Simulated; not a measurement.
In PBE+D3(BJ) (plane waves, PAW), Fe in the bcc (W type) structure (Im-3m) relaxes to a = 2.804 Å.

Electronic character: metallic (no gap). The magnetic state found is ferromagnetic. The net moment is 2.10 μB per atom.

The bulk modulus is 209 GPa. The relaxed-ion elastic constants in GPa are C11 = 305, C12 = 164, C44 = 128. The elastic constants imply a Debye temperature near 518 K.

Measured, for comparison: a (Å) 2.853 [static lattice; 0 K; as given in Daniel Mejia-Rodriguez, S. B. Trickey, Physical review. B. (2018), arXiv:1807.09216] against 2.804; B₀ (GPa) 174 [static lattice; 0 K; as given in H. Levämäki, M. P. J. Punkkinen, K. Kokko et al., Physical Review B (2014), arXiv:1402.3671] against 209; C11 (GPa) 243 [0 K or low temperature; 4 K; as given in Xianwei Sha, R. E. Cohen, Physical Review B (2006), arXiv:cond-mat/0612308] against 305. The calculation is for a static lattice.

Symmetry was held in the PBE+D3(BJ) relaxation. Magnetic state: ferromagnetic, chosen from 3 collinear starts compared on coarse meshes (ties went to the first, and starts can fall back to one state), not a proven ground state. Textbook magnetic order: ferromagnetic. The pairwise dispersion correction was not fitted to metals. As this level gives no gap, shear constants depend on the k-mesh and smearing (Fermi–Dirac, 0.1 eV here). On the denser mesh and wider smearing of the elastic run this cell carries a stress of 0.4 GPa.

Potentials: the earlier of the program's two PAW sets.
